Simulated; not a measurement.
**NO+ (singlet): the correlation ladder at distance N1–O2 = 3.665 Å, 6-31G**

Aim: climb from Hartree-Fock through coupled cluster and multireference methods for NO+ (singlet) at one geometry and basis, and see what each rung misses.

Method: 6-31G, core rule «outside noble gas», up to 2 orbitals frozen; program: unnamed code, Gaussian basis.

To be run: UHF; CCSD(T) on UHF; CISD; CCSDT(Q) on UHF; CISDTQ; CCSDTQ on RHF; CCSDTQ on UHF; CASSCF and MRCISD+Q, 2 electrons in 2 orbitals; CASSCF and NEVPT2, 2 electrons in 2 orbitals; CASSCF and MRCISD+Q, 10 electrons in 8 orbitals; CASSCF and NEVPT2, 10 electrons in 8 orbitals; Full CI.

36 further runs of the same task are left out: 11 for a known fault of the program, 16 that didn't finish, 9 set aside as unsound or not needed. Runs told in other sessions of the task aren't counted.

## 1. The geometry

The geometry derives from a PBE0/def2-TZVP stationary point (not a proven minimum). One bond is set to the value named and the two fragments are kept rigid.

2 atoms, charge 1, spin multiplicity 1.

Atoms are counted from 1 here; the program's logs count them from 0.

No contacts short enough for the rule that draws bonds.

In the tables R marks a restricted determinant and U an unrestricted one; 'pair' is the active space of 2 electrons in 2 orbitals; 'valence' is the active space of 10 electrons in 8 orbitals; energies count from the table's Hartree-Fock row.

## 2. UHF

in.yaml

```yaml
crystal:
  periodic: [false, false, false]
  atoms:
    - {symbol: N, position_ang: [0.000000, 0.000000, 0.000000]}
    - {symbol: O, position_ang: [0.000000, 0.000000, 3.665000]}
basis:
  gaussian: {orbitals: 6-31G}
total_charge: 1
magnetization: {spin_polarized: true, initial_magnetization: 0}
hamiltonian: {xc: hf}
output: {orbitals: {seedname: orbitals}}
```

Run with:

```
$ dft run in.yaml --threads 1 --pin off --events-out ev --progress --plain --max-ram 2393MiB
```

Output:

```text
Functional definition: HF
  name "HF"
  cite "Fock, Z. Phys. 61, 126 (1930) doi:10.1007/BF01340294"
  parent pbe
  exchange = exact_x
  correlation = 0
207 factors; integrals over basis functions are off by at most 3.4e-4 eV
mean field evaluation 1: about -3412.6479 eV, gradient 7.2e1 eV
mean field evaluation 2: about -3412.6618 eV, gradient 7.2e1 eV
mean field evaluation 4: about -3278.8152 eV, gradient 1.2e2 eV
mean field evaluation 8: about -3492.6171 eV, gradient 9.6e0 eV
mean field evaluation 16: about -3493.9222 eV, gradient 9.2e-6 eV
mean field evaluation 32: about -3498.3640 eV, gradient 2.2e-2 eV
mean field evaluation 64: about -3498.4775 eV, gradient 1.1e-4 eV
mean field evaluation 96: about -3498.4775 eV, gradient 7.7e-6 eV
mean field evaluation 128: about -3502.8471 eV, gradient 2.0e-6 eV
mean field evaluation 160: about -3500.6284 eV, gradient 2.2e0 eV
mean field evaluation 192: about -3498.2142 eV, gradient 7.5e-1 eV
mean field -3502.84707274 eV, -128.7272556083 hartree, gradient 1.1e-6 eV, S^2 3.008497; 4 other end points of the search recorded, 0 dependent functions left out
reference -3502.84707274 eV, -128.7272556083 hartree; 7, 7 occupied and 11, 11 virtual orbitals, 207 factors
Total energy: -3502.84707274 eV, -128.7272556083 hartree
```

Run time: 0.3 s. Hardware: 1 thread of Arm Neoverse V2, shared host.

From the report: ⟨S²⟩ of the determinant 3.008 (pure singlet: 0.00). The determinant of HF (⟨S²⟩ 3.01) is far from a pure spin state, so its energy mixes those of several spin states; that is harmless only where they are near-degenerate.

The unrestricted solution breaks the spin symmetry, so the restricted determinant is unstable here.

## 3. CCSD(T) on UHF

in.yaml: that of step 2 with these lines changed.

```diff
@@ -9,3 +9,2 @@
 magnetization: {spin_polarized: true, initial_magnetization: 0}
-hamiltonian: {xc: hf}
-output: {orbitals: {seedname: orbitals}}
+correlation: {method: ccsd_t, electrons: outside_noble_gas}
```

Launched as before.

Output, cut to the lines that bear on the results:

```text
Functional definition: HF
  name "HF"
  cite "Fock, Z. Phys. 61, 126 (1930) doi:10.1007/BF01340294"
  parent pbe
[...]
207 factors; integrals over basis functions are off by at most 3.4e-4 eV
[...]
mean field -3502.84707274 eV, -128.7272556083 hartree, gradient 1.1e-6 eV, S^2 3.008497; 16 other end points of the search recorded, 0 dependent functions left out
determinant -3502.84707274 eV, -128.7272556083 hartree, with singles and doubles -3504.52410831 eV, -128.7888855287 hartree
determinant -3500.82814227 eV, -128.6530612819 hartree, with singles and doubles -3503.39020548 eV, -128.7472153684 hartree
determinant -3500.82499007 eV, -128.6529454406 hartree, with singles and doubles -3503.63896684 eV, -128.7563571797 hartree
determinant -3500.79158076 eV, -128.6517176712 hartree, with singles and doubles -3503.37440917 eV, -128.7466348644 hartree
determinant -3500.69522475 eV, -128.6481766531 hartree, with singles and doubles -3503.27362463 eV, -128.7429311008 hartree
determinant -3500.69317294 eV, -128.6481012504 hartree, with singles and doubles -3503.27257135 eV, -128.7428923937 hartree
determinant -3500.69131004 eV, -128.6480327903 hartree, with singles and doubles -3503.27099941 eV, -128.7428346258 hartree
determinant -3493.92215149 eV, -128.3992708019 hartree, with singles and doubles -3498.19167010 eV, -128.5561727166 hartree
2 core orbitals not correlated: weight in the atoms' cores, before any rotation towards them, 1.000 or more for the frozen orbitals, at most 0.000 for the correlated occupied ones
reference -3502.84707274 eV, -128.7272556083 hartree; 5, 5 occupied and 11, 11 virtual orbitals, 207 factors
second order -1.32474400 eV of doubles, -0.00000000 eV of singles
cycle   1  -1.67652887 eV  change    5.1e-4 eV  update   3.8e-3
[...]
cycle  19  -1.67971668 eV  change   -4.6e-6 eV  update   1.0e-5
perturbative correction -0.01175444 eV, -0.0004319678 hartree
Total energy: -3504.53854387 eV, -128.7894160257 hartree
```

Run time: 1.1 s. Hardware: 1 thread of Arm Neoverse V2, shared host.

From the report: ⟨S²⟩ of the determinant 3.008 (pure singlet: 0.00); correlation -1.6915 eV; T1 0.020; largest double amplitude 0.04. The determinant of CCSD(T) (⟨S²⟩ 3.01) is far from a pure spin state, so its energy mixes those of several spin states; high orders of coupled cluster remove much of that, low ones don't.

## 4. CISD

in.yaml: that of step 3 with these lines changed.

```diff
@@ -8,3 +8,2 @@
 total_charge: 1
-magnetization: {spin_polarized: true, initial_magnetization: 0}
-correlation: {method: ccsd_t, electrons: outside_noble_gas}
+correlation: {active_space: {ras: {orbitals: [5, 0, 11], electrons: 10, max_holes: 2, max_particles: 2}, fixed_orbitals: true}}
```

Launched as before.

Output, cut to the lines that bear on the results:

```text
Functional definition: HF
  name "HF"
  cite "Fock, Z. Phys. 61, 126 (1930) doi:10.1007/BF01340294"
  parent pbe
[...]
207 factors; integrals over basis functions are off by at most 3.4e-4 eV
[...]
mean field -3494.10761920 eV, -128.4060866144 hartree, gradient 1.7e-6 eV, S^2 0.000000; 21 other end points of the search recorded, 0 dependent functions left out
reference -3494.10761920 eV, -128.4060866144 hartree; 7, 7 occupied and 11, 11 virtual orbitals, 207 factors
state -3500.65018034 eV, -128.6465213016 hartree
Total energy: -3500.65018034 eV, -128.6465213016 hartree
```

Run time: 0.39 s. Hardware: 1 thread of Arm Neoverse V2, shared host.

From the report: 1,206 determinants.

## 5. CCSDT(Q) on UHF

in.yaml

```yaml
crystal:
  periodic: [false, false, false]
  atoms:
    - {symbol: N, position_ang: [0.000000, 0.000000, 0.000000]}
    - {symbol: O, position_ang: [0.000000, 0.000000, 3.665000]}
basis:
  gaussian: {orbitals: 6-31G}
total_charge: 1
magnetization: {spin_polarized: true, initial_magnetization: 0}
correlation: {method: ccsdt_q, electrons: outside_noble_gas}
```

Same command.

Output, cut to the lines that bear on the results:

```text
Functional definition: HF
  name "HF"
  cite "Fock, Z. Phys. 61, 126 (1930) doi:10.1007/BF01340294"
  parent pbe
[...]
313 factors; integrals over basis functions are off by at most 2.3e-8 eV
[...]
mean field -3502.84710086 eV, -128.7272566417 hartree, gradient 1.1e-6 eV, S^2 3.008497; 18 other end points of the search recorded, 0 dependent functions left out
determinant -3502.84710086 eV, -128.7272566417 hartree, with singles and doubles -3504.52415356 eV, -128.7888871914 hartree
determinant -3500.82816203 eV, -128.6530620080 hartree, with singles and doubles -3503.39026420 eV, -128.7472175263 hartree
determinant -3500.82501011 eV, -128.6529461770 hartree, with singles and doubles -3503.63901848 eV, -128.7563590774 hartree
determinant -3500.79160889 eV, -128.6517187049 hartree, with singles and doubles -3503.37447314 eV, -128.7466372154 hartree
[...]
determinant -3500.69319132 eV, -128.6481019261 hartree, with singles and doubles -3503.27263441 eV, -128.7428947109 hartree
determinant -3500.69132681 eV, -128.6480334065 hartree, with singles and doubles -3503.27105148 eV, -128.7428365396 hartree
determinant -3493.92216105 eV, -128.3992711531 hartree, with singles and doubles -3498.19170894 eV, -128.5561741441 hartree
2 core orbitals not correlated: weight in the atoms' cores, before any rotation towards them, 1.000 or more for the frozen orbitals, at most 0.000 for the correlated occupied ones
reference -3502.84710086 eV, -128.7272566417 hartree; 5, 5 occupied and 11, 11 virtual orbitals, 313 factors
second order -1.32475970 eV of doubles, -0.00000000 eV of singles
cycle   1  -1.57171041 eV  change   -2.5e-1 eV  update   3.1e-2
[...]
cycle  52  -1.69599955 eV  change   -8.0e-9 eV  update   3.2e-7
perturbative correction -0.00025206 eV, -0.0000092631 hartree
Total energy: -3504.54335247 eV, -128.7895927385 hartree
```

Wall time 8 s (1 thread of Arm Neoverse V2, shared host).

From the report: ⟨S²⟩ of the determinant 3.008 (pure singlet: 0.00); correlation -1.6963 eV; T1 0.023; largest double amplitude 0.07. The determinant of CCSDT(Q) (⟨S²⟩ 3.01) is far from a pure spin state, so its energy mixes those of several spin states; high orders of coupled cluster remove much of that, low ones don't.

## 6. CISDTQ

in.yaml

```yaml
crystal:
  periodic: [false, false, false]
  atoms:
    - {symbol: N, position_ang: [0.000000, 0.000000, 0.000000]}
    - {symbol: O, position_ang: [0.000000, 0.000000, 3.665000]}
basis:
  gaussian: {orbitals: 6-31G}
total_charge: 1
correlation: {active_space: {ras: {orbitals: [5, 0, 11], electrons: 10, max_holes: 4, max_particles: 4}, fixed_orbitals: true}}
```

The command is unchanged.

Output, cut to the lines that bear on the results:

```text
Functional definition: HF
  name "HF"
  cite "Fock, Z. Phys. 61, 126 (1930) doi:10.1007/BF01340294"
  parent pbe
[...]
207 factors; integrals over basis functions are off by at most 3.4e-4 eV
[...]
mean field -3494.10761920 eV, -128.4060866144 hartree, gradient 1.7e-6 eV, S^2 0.000000; 21 other end points of the search recorded, 0 dependent functions left out
reference -3494.10761920 eV, -128.4060866144 hartree; 7, 7 occupied and 11, 11 virtual orbitals, 207 factors
state -3503.90117939 eV, -128.7659933130 hartree
Total energy: -3503.90117939 eV, -128.7659933130 hartree
```

Run time: 2.1 s. Hardware: 1 thread of Arm Neoverse V2, shared host.

From the report: 139,540 determinants.

## 7. CCSDTQ on RHF

in.yaml: that of step 6 with these lines changed.

```diff
@@ -8,2 +8,3 @@
 total_charge: 1
-correlation: {active_space: {ras: {orbitals: [5, 0, 11], electrons: 10, max_holes: 4, max_particles: 4}, fixed_orbitals: true}}
+magnetization: {spin_polarized: false}
+correlation: {method: ccsdtq, electrons: outside_noble_gas}
```

Same command.

Output:

```text
Functional definition: HF
  name "HF"
  cite "Fock, Z. Phys. 61, 126 (1930) doi:10.1007/BF01340294"
  parent pbe
  exchange = exact_x
  correlation = 0
313 factors; integrals over basis functions are off by at most 2.3e-8 eV
mean field evaluation 1: about -3412.6479 eV, gradient 1.0e2 eV
mean field evaluation 2: about -3412.6618 eV, gradient 1.0e2 eV
mean field evaluation 4: about -3278.8123 eV, gradient 1.7e2 eV
mean field evaluation 8: about -3493.6848 eV, gradient 4.9e0 eV
mean field evaluation 16: about -3493.9356 eV, gradient 9.7e-2 eV
mean field evaluation 32: about -3494.1076 eV, gradient 1.1e-2 eV
mean field evaluation 64: about -3412.6479 eV, gradient 1.0e2 eV
mean field evaluation 96: about -3494.0691 eV, gradient 5.5e-1 eV
mean field evaluation 128: about -3494.0701 eV, gradient 1.5e-6 eV
mean field evaluation 160: about -3494.0916 eV, gradient 1.4e-1 eV
mean field evaluation 192: about -3494.0892 eV, gradient 4.9e-1 eV
mean field evaluation 224: about -3494.1078 eV, gradient 4.1e-2 eV
mean field evaluation 256: about -3494.1109 eV, gradient 1.4e0 eV
mean field evaluation 288: about -3494.0941 eV, gradient 7.9e-1 eV
mean field evaluation 320: about -3494.0671 eV, gradient 2.3e-3 eV
mean field evaluation 352: about -3494.1076 eV, gradient 7.9e-2 eV
mean field evaluation 384: about -3494.0831 eV, gradient 2.1e0 eV
mean field evaluation 416: about -3494.0581 eV, gradient 4.6e0 eV
mean field evaluation 448: about -3494.1007 eV, gradient 6.9e-3 eV
mean field evaluation 480: about -3493.8852 eV, gradient 1.3e-2 eV
mean field evaluation 512: about -3466.3244 eV, gradient 4.2e-4 eV
mean field evaluation 544: about -3469.5947 eV, gradient 1.6e1 eV
mean field evaluation 576: about -3466.2301 eV, gradient 6.9e-3 eV
mean field evaluation 608: about -3466.2236 eV, gradient 3.0e-4 eV
mean field evaluation 640: about -3494.0871 eV, gradient 2.4e0 eV
mean field evaluation 672: about -3494.1007 eV, gradient 7.0e-3 eV
mean field evaluation 704: about -3493.8852 eV, gradient 1.9e-4 eV
mean field evaluation 736: about -3494.0701 eV, gradient 1.9e-3 eV
mean field evaluation 768: about -3493.8852 eV, gradient 4.7e-4 eV
mean field evaluation 800: about -3494.1076 eV, gradient 3.5e-2 eV
mean field evaluation 832: about -3494.0701 eV, gradient 2.3e-4 eV
mean field evaluation 864: about -3493.9416 eV, gradient 7.8e0 eV
mean field evaluation 896: about -3493.8852 eV, gradient 2.5e-6 eV
mean field -3494.10762501 eV, -128.4060868279 hartree, gradient 7.9e-10 eV, S^2 0.000000; 23 other end points of the search recorded, 0 dependent functions left out; unrestricted orbitals would lower it
determinant -3494.10762501 eV, -128.4060868279 hartree, with singles and doubles -3498.23874200 eV, -128.5579025770 hartree
determinant -3494.10072369 eV, -128.4058332089 hartree, with singles and doubles -3498.23327233 eV, -128.5577015705 hartree
determinant -3494.07005773 eV, -128.4047062557 hartree, with singles and doubles -3498.40242266 eV, -128.5639177303 hartree
determinant -3493.92216105 eV, -128.3992711531 hartree, with singles and doubles -3498.19855021 eV, -128.5564255561 hartree
determinant -3493.88516283 eV, -128.3979114936 hartree, with singles and doubles -3498.25159715 eV, -128.5583749950 hartree
determinant -3494.10762501 eV, -128.4060868279 hartree, with no singles and doubles
determinant -3494.10072369 eV, -128.4058332089 hartree, with singles and doubles -3498.54980684 eV, -128.5693339990 hartree
determinant -3494.07005773 eV, -128.4047062557 hartree, with singles and doubles -3498.51055272 eV, -128.5678914370 hartree
determinant -3493.92216105 eV, -128.3992711531 hartree, with singles and doubles -3498.38698815 eV, -128.5633505226 hartree
determinant -3493.88516283 eV, -128.3979114936 hartree, with singles and doubles -3498.37629612 eV, -128.5629575977 hartree
[... 1 line left out ...]
unrestricted determinant -3498.47747908 eV, -128.5666760029 hartree, S^2 2.0000
2 core orbitals not correlated: weight in the atoms' cores, before any rotation towards them, 1.000 or more for the frozen orbitals, at most 0.000 for the correlated occupied ones
[... 1 line left out ...]
second order -2.88413697 eV of doubles, -0.00000000 eV of singles
[... 299 lines left out ...]
the amplitudes didn't converge, or were refused; trying again from the screening CCSD amplitudes
[... 319 lines left out ...]
Error: not converged in 300 cycles: update norm 4.747e0, energy change 4.686e-6 eV, smallest ratio of the change in the update to the step in singles and doubles: 1.0e-1
```

Wall time 2 min (1 thread of Arm Neoverse V2, shared host).

The run did not converge; it gives no energy for the table.

## 8. CCSDTQ on UHF

in.yaml: that of step 7 with these lines changed.

```diff
@@ -8,3 +8,3 @@
 total_charge: 1
-magnetization: {spin_polarized: false}
+magnetization: {spin_polarized: true, initial_magnetization: 0}
 correlation: {method: ccsdtq, electrons: outside_noble_gas}
```

Launched as before.

Output, cut to the lines that bear on the results:

```text
Functional definition: HF
  name "HF"
  cite "Fock, Z. Phys. 61, 126 (1930) doi:10.1007/BF01340294"
  parent pbe
[...]
313 factors; integrals over basis functions are off by at most 2.3e-8 eV
[...]
mean field -3502.84710086 eV, -128.7272566417 hartree, gradient 1.1e-6 eV, S^2 3.008497; 18 other end points of the search recorded, 0 dependent functions left out
determinant -3502.84710086 eV, -128.7272566417 hartree, with singles and doubles -3504.52415356 eV, -128.7888871914 hartree
determinant -3500.82816203 eV, -128.6530620080 hartree, with singles and doubles -3503.39026420 eV, -128.7472175263 hartree
determinant -3500.82501011 eV, -128.6529461770 hartree, with singles and doubles -3503.63901848 eV, -128.7563590774 hartree
determinant -3500.79160889 eV, -128.6517187049 hartree, with singles and doubles -3503.37447314 eV, -128.7466372154 hartree
[...]
determinant -3500.69322358 eV, -128.6481031113 hartree, with singles and doubles -3503.27258175 eV, -128.7428927758 hartree
determinant -3500.69319132 eV, -128.6481019261 hartree, with singles and doubles -3503.27263441 eV, -128.7428947109 hartree
determinant -3500.69132681 eV, -128.6480334065 hartree, with singles and doubles -3503.27105148 eV, -128.7428365396 hartree
determinant -3493.92216105 eV, -128.3992711531 hartree, with singles and doubles -3498.19170894 eV, -128.5561741441 hartree
2 core orbitals not correlated: weight in the atoms' cores, before any rotation towards them, 1.000 or more for the frozen orbitals, at most 0.000 for the correlated occupied ones
reference -3502.84710086 eV, -128.7272566417 hartree; 5, 5 occupied and 11, 11 virtual orbitals, 313 factors
second order -1.32475970 eV of doubles, -0.00000000 eV of singles
cycle   1  -1.57171041 eV  change   -2.5e-1 eV  update   3.1e-2
[...]
cycle 217  -1.69676167 eV  change   -7.5e-9 eV  update   1.2e-6
Total energy: -3504.54386253 eV, -128.7896114829 hartree
```

Wall time 3.1 min (1 thread of Arm Neoverse V2, shared host); peak memory 0.39 GiB.

From the report: ⟨S²⟩ of the determinant 3.008 (pure singlet: 0.00); correlation -1.6968 eV; T1 0.025; largest double amplitude 0.13. The determinant of CCSDTQ (⟨S²⟩ 3.01) is far from a pure spin state, so its energy mixes those of several spin states; high orders of coupled cluster remove much of that, low ones don't.

(Part 1 of 2 ends here.)
